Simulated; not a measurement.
In the unnamed program at the LDA level (PAW), Pt in the fcc (Cu type) structure (Fm-3m) relaxes to a = 3.894 Å. Pt has 12 nearest neighbours from 2.75 Å (cuboctahedral).

Electronic character: metallic (no gap).

The bulk modulus is 307 GPa. The relaxed-ion elastic constants in GPa are C11 = 383, C12 = 269, C44 = 91.2. The elastic constants imply a Debye temperature near 254 K.

Measured, for comparison: a (Å) 3.913 [static lattice; 0 K; as given in Daniel Mejia-Rodriguez, S. B. Trickey, Physical review. B. (2018), arXiv:1807.09216] against 3.894; B₀ (GPa) 289 [static lattice; 0 K; as given in H. Levämäki, M. P. J. Punkkinen, K. Kokko et al., Physical Review B (2014), arXiv:1402.3671] against 307; C11 (GPa) 358 [0 K or low temperature; 0 K; as given in Changle Li, Song Lu, Levente Vitos, Scripta Materialia (2021), arXiv:2102.01972] against 383. The calculation is for a static lattice.

The LDA relaxation kept the symmetry of its start. The run is not spin-polarised. As this level gives no gap, shear constants depend on the k-mesh and smearing (Fermi–Dirac, 0.1 eV here). On the denser mesh and wider smearing of the elastic run this cell carries a stress of 0.4 GPa. Spin–orbit coupling is left out wherever it is not named.

Potentials: the later of the program's two PAW sets.
